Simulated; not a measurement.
With r²SCAN (plane waves, PAW), Te$_{2}$Pt in the trigonal phase (P-3m1; Te on 2d, Pt on 1a) relaxes to a = 4.048 Å, c = 5.496 Å. Te has 3 nearest neighbours from 2.71 Å (trigonal pyramidal); Pt has 6 nearest neighbours from 2.71 Å (octahedral). Its formation energy from the elements is -0.43 eV/atom, with no fitted shifts.

Electronic character: metallic (no gap).

Measured, for comparison: a (Å) 4.026 [temperature not stated; as given in arXiv:2312.15371] against 4.048; c (Å) 5.221 [temperature not stated; as given in arXiv:2312.15371] against 5.496. The calculation is for a static lattice.

Symmetry was held in the r²SCAN relaxation. The run is not spin-polarised. A crystal of weakly bound layers computed without a dispersion correction: the cell and the soft elastic constants depend strongly on that. The references are the lowest solids computed at this level, not always the standard phases. Spin–orbit coupling is left out wherever it is not named.

Potentials: the later of the program's two PAW sets.
